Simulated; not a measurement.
# BSiCl (triplet): PBE, BLYP, r2SCAN, B97M-V, PBE0, B3LYP over vertical spin and charge gaps, def2-QZVPP

How well do these functionals follow the top wave-function level for BSiCl (triplet) over vertical spin and charge gaps?

Program: an electronic-structure code, Gaussian basis. Level of theory: def2-QZVPP, all electrons in the functionals. These are calculated values, not measurements.

The runs, in order: PBE, BLYP, r2SCAN, B97M-V, PBE0, B3LYP, at charge 0, triplet; charge 0, singlet; charge 0, quintet; charge 1, doublet; charge 1, quartet.

2 further runs of the same task are left out: 2 set aside as unsound or not needed.

## Step 1: What is computed

The geometry is a PBE0/def2-TZVP stationary point (not a proven minimum).

3 atoms, charge 0, spin multiplicity 3.

Atoms are counted from 1 here; the program's logs count them from 0.

Bond lengths: B1–Si2 1.881 Å, B1–Cl3 1.690 Å. Angles: Si2–B1–Cl3 180.0°.

No dispersion term is added; B97M-V holds VV10 nonlocal correlation. B3LYP takes the VWN-RPA correlation.

The geometry shown and the zero of energy belong to the point charge 0, triplet. The yardstick, UCCSD(T), and other wave-function levels (R restricted, U unrestricted, valence and pair active spaces) come from earlier runs.

## Step 2: PBE, charge 0, triplet

Contents of in.yaml:

```yaml
crystal:
  periodic: [false, false, false]
  atoms:
    - {symbol: B, position_ang: [0.000000, 0.000000, 0.063696]}
    - {symbol: Si, position_ang: [0.000000, 0.000000, -1.817242]}
    - {symbol: Cl, position_ang: [0.000000, 0.000000, 1.753546]}
basis:
  gaussian: {orbitals: "def2-QZVPP.json"}
magnetization: {spin_polarized: true, initial_magnetization: 2}
hamiltonian: {xc: {name: PBE}}
output: {orbitals: {seedname: orbitals}}
```

Launch:

```bash
> dft run in.yaml --threads 1 --pin off --events-out ev --progress --plain --max-ram 2393MiB
```

Output (excerpt; [...] marks lines left out):

```text
Functional definition: PBE
  name "PBE"
  cite "Perdew, Burke & Ernzerhof, Phys. Rev. Lett. 77, 3865 (1996) doi:10.1103/PhysRevLett.77.3865"
  parent pbe
[...]
876 factors; their error is unknown
[...]
mean field -21065.66680828 eV, -774.1489763826 hartree, gradient 6.0e-6 eV, S^2 2.008983; 0 other end points of the search recorded, 0 dependent functions left out
reference -21065.66684649 eV, -774.1489777869 hartree; 19, 17 occupied and 178, 180 virtual orbitals, 876 factors
Total energy: -21065.66684649 eV, -774.1489777869 hartree
```

It took 4.8 s on 1 thread of Arm Neoverse V2, shared host.

From the report: ⟨S²⟩ of the determinant 2.009 (pure triplet: 2.00).

## Step 3: PBE, charge 0, singlet

Changes to in.yaml since step 2:

```diff
@@ -8,3 +8,3 @@
   gaussian: {orbitals: "def2-QZVPP.json"}
-magnetization: {spin_polarized: true, initial_magnetization: 2}
+magnetization: {spin_polarized: true, initial_magnetization: 0}
 hamiltonian: {xc: {name: PBE}}
```

Same command.

Output (excerpt; [...] marks lines left out):

```text
Functional definition: PBE
  name "PBE"
  cite "Perdew, Burke & Ernzerhof, Phys. Rev. Lett. 77, 3865 (1996) doi:10.1103/PhysRevLett.77.3865"
  parent pbe
[...]
876 factors; their error is unknown
[...]
mean field -21065.47219559 eV, -774.1418244980 hartree, gradient 2.4e-5 eV, S^2 1.008308; 10 other end points of the search recorded, 0 dependent functions left out
reference -21065.47223226 eV, -774.1418258456 hartree; 18, 18 occupied and 179, 179 virtual orbitals, 876 factors
Total energy: -21065.47223226 eV, -774.1418258456 hartree
```

Run time: 33 s. Hardware: 1 thread of Arm Neoverse V2, shared host; peak memory 0.46 GiB.

From the report: ⟨S²⟩ of the determinant 1.008 (pure singlet: 0.00). The determinant is far from a pure spin state, so its energy mixes those of several spin states (harmless only where they are near-degenerate, as at dissociation).

From charge 0, triplet: +4.5 kcal/mol.

## Step 4: PBE, charge 0, quintet

Changes to in.yaml since step 3:

```diff
@@ -8,3 +8,3 @@
   gaussian: {orbitals: "def2-QZVPP.json"}
-magnetization: {spin_polarized: true, initial_magnetization: 0}
+magnetization: {spin_polarized: true, initial_magnetization: 4}
 hamiltonian: {xc: {name: PBE}}
```

Same command.

Output (excerpt; [...] marks lines left out):

```text
Functional definition: PBE
  name "PBE"
  cite "Perdew, Burke & Ernzerhof, Phys. Rev. Lett. 77, 3865 (1996) doi:10.1103/PhysRevLett.77.3865"
  parent pbe
[...]
876 factors; their error is unknown
[...]
mean field -21061.91544421 eV, -774.0111162955 hartree, gradient 7.3e-5 eV, S^2 6.005143; 1 other end points of the search recorded, 0 dependent functions left out
reference -21061.91548579 eV, -774.0111178236 hartree; 20, 16 occupied and 177, 181 virtual orbitals, 876 factors
Total energy: -21061.91548579 eV, -774.0111178236 hartree
```

It took 8.5 s on 1 thread of Arm Neoverse V2, shared host; peak memory 0.4 GiB.

From the report: ⟨S²⟩ of the determinant 6.005 (pure quintet: 6.00).

From charge 0, triplet: +86.5 kcal/mol.

## Step 5: PBE, charge 1, doublet

Changes to in.yaml since step 4:

```diff
@@ -8,3 +8,4 @@
   gaussian: {orbitals: "def2-QZVPP.json"}
-magnetization: {spin_polarized: true, initial_magnetization: 4}
+total_charge: 1
+magnetization: {spin_polarized: true, initial_magnetization: 1}
 hamiltonian: {xc: {name: PBE}}
```

Launched as before.

Output (excerpt; [...] marks lines left out):

```text
Functional definition: PBE
  name "PBE"
  cite "Perdew, Burke & Ernzerhof, Phys. Rev. Lett. 77, 3865 (1996) doi:10.1103/PhysRevLett.77.3865"
  parent pbe
[...]
876 factors; their error is unknown
[...]
mean field -21057.23573106 eV, -773.8391400095 hartree, gradient 1.3e-5 eV, S^2 0.754706; 10 other end points of the search recorded, 0 dependent functions left out
reference -21057.23577181 eV, -773.8391415068 hartree; 18, 17 occupied and 179, 180 virtual orbitals, 876 factors
Total energy: -21057.23577181 eV, -773.8391415068 hartree
```

Wall time 29 s (1 thread of Arm Neoverse V2, shared host); peak memory 0.46 GiB.

From the report: ⟨S²⟩ of the determinant 0.755 (pure doublet: 0.75).

From charge 0, triplet: +194.4 kcal/mol.

## Step 6: PBE, charge 1, quartet

Changes to in.yaml since step 5:

```diff
@@ -9,3 +9,3 @@
 total_charge: 1
-magnetization: {spin_polarized: true, initial_magnetization: 1}
+magnetization: {spin_polarized: true, initial_magnetization: 3}
 hamiltonian: {xc: {name: PBE}}
```

Launched as before.

Output (excerpt; [...] marks lines left out):

```text
Functional definition: PBE
  name "PBE"
  cite "Perdew, Burke & Ernzerhof, Phys. Rev. Lett. 77, 3865 (1996) doi:10.1103/PhysRevLett.77.3865"
  parent pbe
[...]
876 factors; their error is unknown
[...]
mean field -21056.33080456 eV, -773.8058845740 hartree, gradient 2.3e-5 eV, S^2 3.752780; 0 other end points of the search recorded, 0 dependent functions left out
reference -21056.33085000 eV, -773.8058862439 hartree; 19, 16 occupied and 178, 181 virtual orbitals, 876 factors
Total energy: -21056.33085000 eV, -773.8058862439 hartree
```

It took 4.7 s on 1 thread of Arm Neoverse V2, shared host.

From the report: ⟨S²⟩ of the determinant 3.753 (pure quartet: 3.75).

From charge 0, triplet: +215.3 kcal/mol.

## Step 7: BLYP, charge 0, triplet

Changes to in.yaml since step 6:

```diff
@@ -8,5 +8,3 @@
   gaussian: {orbitals: "def2-QZVPP.json"}
-total_charge: 1
-magnetization: {spin_polarized: true, initial_magnetization: 3}
-hamiltonian: {xc: {name: PBE}}
-output: {orbitals: {seedname: orbitals}}
+magnetization: {spin_polarized: true, initial_magnetization: 2}
+hamiltonian: {xc: {name: BLYP}}
```

The command is unchanged.

Output (excerpt; [...] marks lines left out):

```text
Functional definition: BLYP
  name "BLYP"
  cite "Becke, Phys. Rev. A 38, 3098 (1988) doi:10.1103/PhysRevA.38.3098"
  cite "Lee, Yang & Parr, Phys. Rev. B 37, 785 (1988) doi:10.1103/PhysRevB.37.785"
[...]
876 factors; their error is unknown
[...]
mean field -21075.65179921 eV, -774.5159180311 hartree, gradient 2.4e-5 eV, S^2 2.006153; 0 other end points of the search recorded, 0 dependent functions left out
reference -21075.65207507 eV, -774.5159281689 hartree; 19, 17 occupied and 178, 180 virtual orbitals, 876 factors
Total energy: -21075.65207507 eV, -774.5159281689 hartree
```

Wall time 6 s (1 thread of Arm Neoverse V2, shared host).

From the report: ⟨S²⟩ of the determinant 2.006 (pure triplet: 2.00).

## Step 8: BLYP, charge 0, singlet

Changes to in.yaml since step 7:

```diff
@@ -8,3 +8,3 @@
   gaussian: {orbitals: "def2-QZVPP.json"}
-magnetization: {spin_polarized: true, initial_magnetization: 2}
+magnetization: {spin_polarized: true, initial_magnetization: 0}
 hamiltonian: {xc: {name: BLYP}}
```

The command is unchanged.

Output (excerpt; [...] marks lines left out):

```text
Functional definition: BLYP
  name "BLYP"
  cite "Becke, Phys. Rev. A 38, 3098 (1988) doi:10.1103/PhysRevA.38.3098"
  cite "Lee, Yang & Parr, Phys. Rev. B 37, 785 (1988) doi:10.1103/PhysRevB.37.785"
[...]
876 factors; their error is unknown
[...]
mean field -21075.51340981 eV, -774.5108323143 hartree, gradient 2.5e-5 eV, S^2 1.006022; 10 other end points of the search recorded, 0 dependent functions left out
reference -21075.51368324 eV, -774.5108423628 hartree; 18, 18 occupied and 179, 179 virtual orbitals, 876 factors
Total energy: -21075.51368324 eV, -774.5108423628 hartree
```

Run time: 36 s. Hardware: 1 thread of Arm Neoverse V2, shared host; peak memory 0.46 GiB.

From the report: ⟨S²⟩ of the determinant 1.006 (pure singlet: 0.00). The determinant is far from a pure spin state, so its energy mixes those of several spin states (harmless only where they are near-degenerate, as at dissociation).

From charge 0, triplet: +3.2 kcal/mol.

## Step 9: BLYP, charge 0, quintet

Changes to in.yaml since step 8:

```diff
@@ -8,3 +8,3 @@
   gaussian: {orbitals: "def2-QZVPP.json"}
-magnetization: {spin_polarized: true, initial_magnetization: 0}
+magnetization: {spin_polarized: true, initial_magnetization: 4}
 hamiltonian: {xc: {name: BLYP}}
```

Same command.

Output (excerpt; [...] marks lines left out):

```text
Functional definition: BLYP
  name "BLYP"
  cite "Becke, Phys. Rev. A 38, 3098 (1988) doi:10.1103/PhysRevA.38.3098"
  cite "Lee, Yang & Parr, Phys. Rev. B 37, 785 (1988) doi:10.1103/PhysRevB.37.785"
[...]
876 factors; their error is unknown
[...]
mean field -21071.64692502 eV, -774.3687416193 hartree, gradient 6.6e-5 eV, S^2 6.003961; 4 other end points of the search recorded, 0 dependent functions left out
reference -21071.64720553 eV, -774.3687519276 hartree; 20, 16 occupied and 177, 181 virtual orbitals, 876 factors
Total energy: -21071.64720553 eV, -774.3687519276 hartree
```

Wall time 17 s (1 thread of Arm Neoverse V2, shared host); peak memory 0.42 GiB.

From the report: ⟨S²⟩ of the determinant 6.004 (pure quintet: 6.00).

From charge 0, triplet: +92.4 kcal/mol.

## Step 10: BLYP, charge 1, doublet

Changes to in.yaml since step 9:

```diff
@@ -8,3 +8,4 @@
   gaussian: {orbitals: "def2-QZVPP.json"}
-magnetization: {spin_polarized: true, initial_magnetization: 4}
+total_charge: 1
+magnetization: {spin_polarized: true, initial_magnetization: 1}
 hamiltonian: {xc: {name: BLYP}}
```

Launched as before.

Output (excerpt; [...] marks lines left out):

```text
Functional definition: BLYP
  name "BLYP"
  cite "Becke, Phys. Rev. A 38, 3098 (1988) doi:10.1103/PhysRevA.38.3098"
  cite "Lee, Yang & Parr, Phys. Rev. B 37, 785 (1988) doi:10.1103/PhysRevB.37.785"
[...]
876 factors; their error is unknown
[...]
mean field -21067.51697139 eV, -774.2169686227 hartree, gradient 1.4e-5 eV, S^2 0.753328; 10 other end points of the search recorded, 0 dependent functions left out
reference -21067.51726499 eV, -774.2169794124 hartree; 18, 17 occupied and 179, 180 virtual orbitals, 876 factors
Total energy: -21067.51726499 eV, -774.2169794124 hartree
```

Run time: 30 s. Hardware: 1 thread of Arm Neoverse V2, shared host; peak memory 0.46 GiB.

From the report: ⟨S²⟩ of the determinant 0.753 (pure doublet: 0.75).

From charge 0, triplet: +187.6 kcal/mol.

## Step 11: BLYP, charge 1, quartet

Changes to in.yaml since step 10:

```diff
@@ -9,3 +9,3 @@
 total_charge: 1
-magnetization: {spin_polarized: true, initial_magnetization: 1}
+magnetization: {spin_polarized: true, initial_magnetization: 3}
 hamiltonian: {xc: {name: BLYP}}
```

Same command.

Output (excerpt; [...] marks lines left out):

```text
Functional definition: BLYP
  name "BLYP"
  cite "Becke, Phys. Rev. A 38, 3098 (1988) doi:10.1103/PhysRevA.38.3098"
  cite "Lee, Yang & Parr, Phys. Rev. B 37, 785 (1988) doi:10.1103/PhysRevB.37.785"
[...]
876 factors; their error is unknown
[...]
mean field -21066.33316657 eV, -774.1734645981 hartree, gradient 3.0e-5 eV, S^2 3.752094; 0 other end points of the search recorded, 0 dependent functions left out
reference -21066.33346508 eV, -774.1734755682 hartree; 19, 16 occupied and 178, 181 virtual orbitals, 876 factors
Total energy: -21066.33346508 eV, -774.1734755682 hartree
```

It took 6 s on 1 thread of Arm Neoverse V2, shared host.

From the report: ⟨S²⟩ of the determinant 3.752 (pure quartet: 3.75).

From charge 0, triplet: +214.9 kcal/mol.

## Step 12: r2SCAN, charge 0, triplet

Changes to in.yaml since step 11:

```diff
@@ -8,4 +8,3 @@
   gaussian: {orbitals: "def2-QZVPP.json"}
-total_charge: 1
-magnetization: {spin_polarized: true, initial_magnetization: 3}
-hamiltonian: {xc: {name: BLYP}}
+magnetization: {spin_polarized: true, initial_magnetization: 2}
+hamiltonian: {xc: {name: r2SCAN}}
```

The command is unchanged.

Output (excerpt; [...] marks lines left out):

```text
Functional definition: r2SCAN
  name "r2SCAN"
  cite "Furness, Kaplan, Ning, Perdew & Sun, J. Phys. Chem. Lett. 11, 8208 (2020) doi:10.1021/acs.jpclett.0c02405"
  cite "Furness, Kaplan, Ning, Perdew & Sun, J. Phys. Chem. Lett. 11, 9248 (2020) doi:10.1021/acs.jpclett.0c03077"
  parent r2scan
[...]
876 factors; their error is unknown
[...]
mean field -21073.74424601 eV, -774.4458167440 hartree, gradient 1.9e-5 eV, S^2 2.018383; 0 other end points of the search recorded, 0 dependent functions left out
reference -21073.74426257 eV, -774.4458173526 hartree; 19, 17 occupied and 178, 180 virtual orbitals, 876 factors
Total energy: -21073.74426257 eV, -774.4458173526 hartree
```

It took 14 s on 1 thread of Arm Neoverse V2, shared host; peak memory 0.41 GiB.

From the report: ⟨S²⟩ of the determinant 2.018 (pure triplet: 2.00).

## Step 13: r2SCAN, charge 0, singlet

Changes to in.yaml since step 12:

```diff
@@ -8,3 +8,3 @@
   gaussian: {orbitals: "def2-QZVPP.json"}
-magnetization: {spin_polarized: true, initial_magnetization: 2}
+magnetization: {spin_polarized: true, initial_magnetization: 0}
 hamiltonian: {xc: {name: r2SCAN}}
```

Same command.

Output (excerpt; [...] marks lines left out):

```text
Functional definition: r2SCAN
  name "r2SCAN"
  cite "Furness, Kaplan, Ning, Perdew & Sun, J. Phys. Chem. Lett. 11, 8208 (2020) doi:10.1021/acs.jpclett.0c02405"
  cite "Furness, Kaplan, Ning, Perdew & Sun, J. Phys. Chem. Lett. 11, 9248 (2020) doi:10.1021/acs.jpclett.0c03077"
  parent r2scan
[...]
876 factors; their error is unknown
[...]
mean field -21073.62400094 eV, -774.4413978193 hartree, gradient 2.1e-5 eV, S^2 1.017698; 9 other end points of the search recorded, 0 dependent functions left out
reference -21073.62401762 eV, -774.4413984322 hartree; 18, 18 occupied and 179, 179 virtual orbitals, 876 factors
Total energy: -21073.62401762 eV, -774.4413984322 hartree
```

Wall time 92 s (1 thread of Arm Neoverse V2, shared host); peak memory 0.55 GiB.

From the report: ⟨S²⟩ of the determinant 1.018 (pure singlet: 0.00). The determinant is far from a pure spin state, so its energy mixes those of several spin states (harmless only where they are near-degenerate, as at dissociation).

From charge 0, triplet: +2.8 kcal/mol.

## Step 14: r2SCAN, charge 0, quintet

Changes to in.yaml since step 13:

```diff
@@ -8,3 +8,3 @@
   gaussian: {orbitals: "def2-QZVPP.json"}
-magnetization: {spin_polarized: true, initial_magnetization: 0}
+magnetization: {spin_polarized: true, initial_magnetization: 4}
 hamiltonian: {xc: {name: r2SCAN}}
```

Launched as before.

Output (excerpt; [...] marks lines left out):

```text
Functional definition: r2SCAN
  name "r2SCAN"
  cite "Furness, Kaplan, Ning, Perdew & Sun, J. Phys. Chem. Lett. 11, 8208 (2020) doi:10.1021/acs.jpclett.0c02405"
  cite "Furness, Kaplan, Ning, Perdew & Sun, J. Phys. Chem. Lett. 11, 9248 (2020) doi:10.1021/acs.jpclett.0c03077"
  parent r2scan
[...]
876 factors; their error is unknown
[...]
mean field -21070.19333155 eV, -774.3153230446 hartree, gradient 6.3e-5 eV, S^2 6.009405; 1 other end points of the search recorded, 0 dependent functions left out
reference -21070.19334885 eV, -774.3153236804 hartree; 20, 16 occupied and 177, 181 virtual orbitals, 876 factors
Total energy: -21070.19334885 eV, -774.3153236804 hartree
```

It took 17 s on 1 thread of Arm Neoverse V2, shared host; peak memory 0.41 GiB.

From the report: ⟨S²⟩ of the determinant 6.009 (pure quintet: 6.00).

From charge 0, triplet: +81.9 kcal/mol.

## Step 15: r2SCAN, charge 1, doublet

Changes to in.yaml since step 14:

```diff
@@ -8,3 +8,4 @@
   gaussian: {orbitals: "def2-QZVPP.json"}
-magnetization: {spin_polarized: true, initial_magnetization: 4}
+total_charge: 1
+magnetization: {spin_polarized: true, initial_magnetization: 1}
 hamiltonian: {xc: {name: r2SCAN}}
```

The command is unchanged.

Output (excerpt; [...] marks lines left out):

```text
Functional definition: r2SCAN
  name "r2SCAN"
  cite "Furness, Kaplan, Ning, Perdew & Sun, J. Phys. Chem. Lett. 11, 8208 (2020) doi:10.1021/acs.jpclett.0c02405"
  cite "Furness, Kaplan, Ning, Perdew & Sun, J. Phys. Chem. Lett. 11, 9248 (2020) doi:10.1021/acs.jpclett.0c03077"
  parent r2scan
[...]
876 factors; their error is unknown
[...]
mean field -21065.17456090 eV, -774.1308866249 hartree, gradient 2.0e-5 eV, S^2 0.919677; 9 other end points of the search recorded, 0 dependent functions left out
reference -21065.17457673 eV, -774.1308872067 hartree; 18, 17 occupied and 179, 180 virtual orbitals, 876 factors
Total energy: -21065.17457673 eV, -774.1308872067 hartree
```

Run time: 70 s. Hardware: 1 thread of Arm Neoverse V2, shared host; peak memory 0.53 GiB.

From the report: ⟨S²⟩ of the determinant 0.920 (pure doublet: 0.75).

From charge 0, triplet: +197.6 kcal/mol.

## Step 16: r2SCAN, charge 1, quartet

Changes to in.yaml since step 15:

```diff
@@ -9,3 +9,3 @@
 total_charge: 1
-magnetization: {spin_polarized: true, initial_magnetization: 1}
+magnetization: {spin_polarized: true, initial_magnetization: 3}
 hamiltonian: {xc: {name: r2SCAN}}
```

Launched as before.

Output (excerpt; [...] marks lines left out):

```text
Functional definition: r2SCAN
  name "r2SCAN"
  cite "Furness, Kaplan, Ning, Perdew & Sun, J. Phys. Chem. Lett. 11, 8208 (2020) doi:10.1021/acs.jpclett.0c02405"
  cite "Furness, Kaplan, Ning, Perdew & Sun, J. Phys. Chem. Lett. 11, 9248 (2020) doi:10.1021/acs.jpclett.0c03077"
  parent r2scan
[...]
876 factors; their error is unknown
[...]
mean field -21064.49242099 eV, -774.1058184458 hartree, gradient 8.3e-5 eV, S^2 3.754538; 0 other end points of the search recorded, 0 dependent functions left out
reference -21064.49243842 eV, -774.1058190860 hartree; 19, 16 occupied and 178, 181 virtual orbitals, 876 factors
Total energy: -21064.49243842 eV, -774.1058190860 hartree
```

It took 12 s on 1 thread of Arm Neoverse V2, shared host; peak memory 0.28 GiB.

From the report: ⟨S²⟩ of the determinant 3.755 (pure quartet: 3.75).

From charge 0, triplet: +213.4 kcal/mol.

## Step 17: B97M-V, charge 0, triplet

Changes to in.yaml since step 16:

```diff
@@ -8,4 +8,3 @@
   gaussian: {orbitals: "def2-QZVPP.json"}
-total_charge: 1
-magnetization: {spin_polarized: true, initial_magnetization: 3}
-hamiltonian: {xc: {name: r2SCAN}}
+magnetization: {spin_polarized: true, initial_magnetization: 2}
+hamiltonian: {xc: {name: B97M-V}}
```

Same command.

Output (excerpt; [...] marks lines left out):

```text
Functional definition: B97M-V
  name "B97M-V"
  cite "Mardirossian & Head-Gordon, J. Chem. Phys. 142, 074111 (2015) doi:10.1063/1.4907719"
  cite "Becke, J. Chem. Phys. 107, 8554 (1997) doi:10.1063/1.475007"
  cite "Vydrov & Van Voorhis, J. Chem. Phys. 133, 244103 (2010) doi:10.1063/1.3521275"
  # Of w^i u^j: cxij and so on, Table III.
[...]
  gx(w, u) = cx00 + cx01*u + cx02*u^2 + (cx10 + cx11*u)*w
[...]
  gos(w, u) = cos00 + cos01*u + cos03*u^3 + cos10*w + cos32*w^3*u^2
[...]
      + integral(e_c_pw_mod_opposite_spin*gos(b97_w_opposite, b97_u_opposite)) + vv10(b, c)
876 factors; their error is unknown
[...]
mean field -21070.83020617 eV, -774.3387277550 hartree, gradient 1.1e-5 eV, S^2 2.012467; 0 other end points of the search recorded, 0 dependent functions left out
reference -21070.83026057 eV, -774.3387297544 hartree; 19, 17 occupied and 178, 180 virtual orbitals, 876 factors
Total energy: -21070.83026057 eV, -774.3387297544 hartree
```

Wall time 19 s (1 thread of Arm Neoverse V2, shared host); peak memory 0.34 GiB.

From the report: ⟨S²⟩ of the determinant 2.012 (pure triplet: 2.00).

## Step 18: B97M-V, charge 0, singlet

Changes to in.yaml since step 17:

```diff
@@ -8,3 +8,3 @@
   gaussian: {orbitals: "def2-QZVPP.json"}
-magnetization: {spin_polarized: true, initial_magnetization: 2}
+magnetization: {spin_polarized: true, initial_magnetization: 0}
 hamiltonian: {xc: {name: B97M-V}}
```

Launched as before.

Output (excerpt; [...] marks lines left out):

```text
Functional definition: B97M-V
  name "B97M-V"
  cite "Mardirossian & Head-Gordon, J. Chem. Phys. 142, 074111 (2015) doi:10.1063/1.4907719"
  cite "Becke, J. Chem. Phys. 107, 8554 (1997) doi:10.1063/1.475007"
  cite "Vydrov & Van Voorhis, J. Chem. Phys. 133, 244103 (2010) doi:10.1063/1.3521275"
  # Of w^i u^j: cxij and so on, Table III.
[...]
  gx(w, u) = cx00 + cx01*u + cx02*u^2 + (cx10 + cx11*u)*w
[...]
  gos(w, u) = cos00 + cos01*u + cos03*u^3 + cos10*w + cos32*w^3*u^2
[...]
      + integral(e_c_pw_mod_opposite_spin*gos(b97_w_opposite, b97_u_opposite)) + vv10(b, c)
876 factors; their error is unknown
[...]
mean field -21070.58456597 eV, -774.3297006441 hartree, gradient 1.2e-5 eV, S^2 1.008340; 9 other end points of the search recorded, 0 dependent functions left out
reference -21070.58461863 eV, -774.3297025794 hartree; 18, 18 occupied and 179, 179 virtual orbitals, 876 factors
Total energy: -21070.58461863 eV, -774.3297025794 hartree
```

Wall time 94 s (1 thread of Arm Neoverse V2, shared host); peak memory 0.59 GiB.

From the report: ⟨S²⟩ of the determinant 1.008 (pure singlet: 0.00). The determinant is far from a pure spin state, so its energy mixes those of several spin states (harmless only where they are near-degenerate, as at dissociation).

From charge 0, triplet: +5.7 kcal/mol.

(Continued in part 2 of 2.)
